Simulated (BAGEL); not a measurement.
# O3 (ozone): HF/def2-TZVPP (density fitting with qzvpp-jkfit)

What is the energy change on altering one bond length of O3 (ozone) at HF/def2-TZVPP (density fitting with qzvpp-jkfit)? 

Program for the calculation: BAGEL 1.2.2.

8 further runs of the same task are left out: 3 that didn't finish, 5 set aside as unsound or not needed. Runs told in other sessions of the task aren't counted.

**What was measured.**

NIST CCCBDB quotes, for the gas: dipole moment 0.53 D.

The results are compared with them further down.

## 1. The structure to begin with

The species is O3 (3 atoms), meant as a singlet with charge 0. SMILES: `O=[O+][O-]`. The coordinates come from a PBE0-D4/def2-TZVP relaxation.

Bond lengths: O1–O2 1.238 Å, O2–O3 1.238 Å. Angles: O1–O2–O3 118.4°.

## 2. The energy at HF/def2-TZVPP (density fitting with qzvpp-jkfit)

Input file input.json:

```json
{ "bagel": [

{
  "title": "molecule",
  "basis": "tzvpp",
  "df_basis": "qzvpp-jkfit",
  "angstrom": true,
  "geometry": [
    { "atom": "O", "xyz": [    0.848700,   -0.535900,    0.409500 ] },
    { "atom": "O", "xyz": [   -0.228900,   -0.317600,   -0.159400 ] },
    { "atom": "O", "xyz": [   -0.619800,    0.853500,   -0.250100 ] }
  ]
},
{
  "title": "hf"
},
{
  "title": "print",
  "file": "orbitals.molden",
  "orbitals": true
}

]}
```

Launch:

```bash
$ BAGEL_NUM_THREADS=1 BAGEL input.json > input.out
```

What it wrote:

```text
* using 1 threads per process

  ===============================================================
  ===============================================================

  *** Geometry ***

  { "atom" : "O", "xyz" : [      1.603811,     -1.012704,      0.773843 ] },
  { "atom" : "O", "xyz" : [     -0.432558,     -0.600177,     -0.301222 ] },
  { "atom" : "O", "xyz" : [     -1.171252,      1.612881,     -0.472621 ] },

  Number of auxiliary basis functions:      231

  Since a DF basis is specified, we compute 2- and 3-index integrals:
    o Being stored without compression. Storage requirement is 0.016 GB

  Number of basis functions:       93
  Number of electrons      :       24

    * METHOD: MOLECULE                             0.13

  *** RHF ***

  === Nuclear Repulsion ===
    70.6416483284

      * DIIS with orbital gradients will be used.

  === RHF iteration (tzvpp) ===
      0       -224.23272610          0.02110874           0.03
      1       -224.28315645          0.01797201           0.03
      2       -224.35995537          0.00215348           0.03
      3       -224.36222981          0.00063474           0.03
      4       -224.36256846          0.00022607           0.03
      5       -224.36262911          0.00010582           0.03
      6       -224.36264183          0.00003522           0.03
      7       -224.36264328          0.00001001           0.03
      8       -224.36264339          0.00000505           0.03
      9       -224.36264340          0.00000191           0.03
     10       -224.36264340          0.00000065           0.03
     11       -224.36264340          0.00000044           0.03
     12       -224.36264340          0.00000013           0.03
     13       -224.36264340          0.00000004           0.03
     14       -224.36264340          0.00000002           0.03
     15       -224.36264340          0.00000001           0.03
    * SCF iteration converged.

    * Permanent dipole moment:
           (    0.181310,     0.251530,     0.126256) a.u.

    * METHOD: HF                                   0.64

    * METHOD: PRINT                                0.03

  ===============================================================
```

Wall time 1.2 s (1 thread of Intel Xeon Platinum 8259CL at 2.50GHz (Skylake/Cascade Lake), shared host); peak memory 0.081 GiB.

## 3. The distorted shape, same level

Input file calc.json:

```json
{ "bagel" : [

{
  "title" : "molecule",
  "basis" : "tzvpp",
  "df_basis" : "qzvpp-jkfit",
  "angstrom" : true,
  "geometry" : [
    { "atom" : "O", "xyz" : [    1.317788,   -1.941243,    0.518342 ] },
    { "atom" : "O", "xyz" : [    0.240188,   -1.722943,   -0.050558 ] },
    { "atom" : "O", "xyz" : [   -0.619800,    0.853500,   -0.250100 ] }
  ]
},
{ "title" : "hf" },
{ "title" : "print", "file" : "orbitals.molden", "orbitals" : true }

]}
```

Launch:

```bash
$ BAGEL_NUM_THREADS=1 BAGEL calc.json > calc.out
```

What it wrote:

```text
* using 1 threads per process

  ===============================================================
  ===============================================================

  *** Geometry ***

  { "atom" : "O", "xyz" : [      2.490258,     -3.668418,      0.979524 ] },
  { "atom" : "O", "xyz" : [      0.453890,     -3.255890,     -0.095541 ] },
  { "atom" : "O", "xyz" : [     -1.171252,      1.612881,     -0.472621 ] },

  Number of auxiliary basis functions:      231

  Since a DF basis is specified, we compute 2- and 3-index integrals:
    o Being stored without compression. Storage requirement is 0.016 GB

  Number of basis functions:       93
  Number of electrons      :       24

    * METHOD: MOLECULE                             0.12

  *** RHF ***

  === Nuclear Repulsion ===
    49.5067810838

      * DIIS with orbital gradients will be used.

  === RHF iteration (tzvpp) ===
      0       -222.65171220          0.03707024           0.03
      1       -213.65921923          0.08806090           0.03
      2       -223.92742514          0.01028926           0.03
      3       -223.98527356          0.01421888           0.03
      4       -223.98840557          0.01411182           0.03
      5       -224.19354446          0.00714850           0.03
      6       -224.26071834          0.00451231           0.03
      7       -224.27920944          0.00079296           0.03
      8       -224.28004872          0.00013169           0.03
      9       -224.28006299          0.00004332           0.03
     10       -224.28006458          0.00002055           0.03
     11       -224.28006487          0.00000982           0.03
     12       -224.28006498          0.00000659           0.03
     13       -224.28006504          0.00000540           0.03
     14       -224.28006510          0.00000487           0.03
     15       -224.28006518          0.00000467           0.03
     16       -224.28006525          0.00000461           0.03
     17       -224.28006542          0.00000450           0.03
     18       -224.28006584          0.00000428           0.03
     19       -224.28006682          0.00000366           0.03
     20       -224.28006785          0.00000260           0.03
     21       -224.28006850          0.00000154           0.03
     22       -224.28006860          0.00000070           0.03
     23       -224.28006863          0.00000033           0.03
     24       -224.28006863          0.00000018           0.03
     25       -224.28006863          0.00000008           0.03
     26       -224.28006863          0.00000005           0.03
     27       -224.28006863          0.00000003           0.03
     28       -224.28006863          0.00000001           0.03
     29       -224.28006863          0.00000000           0.03
    * SCF iteration converged.

    * Permanent dipole moment:
           (   -0.051141,     0.061001,    -0.021634) a.u.

    * METHOD: HF                                   1.01

    * METHOD: PRINT                                0.02

  ===============================================================
```

Run time: 1.5 s. Hardware: 1 thread of Intel Xeon Platinum 8259CL at 2.50GHz (Skylake/Cascade Lake), shared host; peak memory 0.082 GiB.

## 4. Summary of results

At HF/def2-TZVPP (density fitting with qzvpp-jkfit):

| quantity | value |
| --- | --- |
| first shape: total energy | -224.36264 Eh |
| first shape: dipole moment | 0.85 D |
| first shape: HOMO energy | -13.36 eV |
| first shape: LUMO energy | -0.75 eV |
| first shape: HOMO–LUMO gap | 12.60 eV |
| distorted shape: total energy | -224.28007 Eh |
| distorted shape: dipole moment | 0.21 D |
| distorted shape: HOMO energy | -13.43 eV |
| distorted shape: LUMO energy | -0.07 eV |
| distorted shape: HOMO–LUMO gap | 13.35 eV |
| energy change with the O2–O3 bond stretched from 1.238 to 2.724 Å | 2.247 eV |

With the O2–O3 bond stretched from 1.238 to 2.724 Å the energy rises by 2.25 eV (217 kJ/mol). The first shape isn't relaxed at this level, so the change isn't measured from a minimum. A restricted reference can't describe the breaking bond well at this length. Experiment gives 0.53 D for the dipole moment (NIST CCCBDB), so the computed value is 0.32 D (61 %) too high.
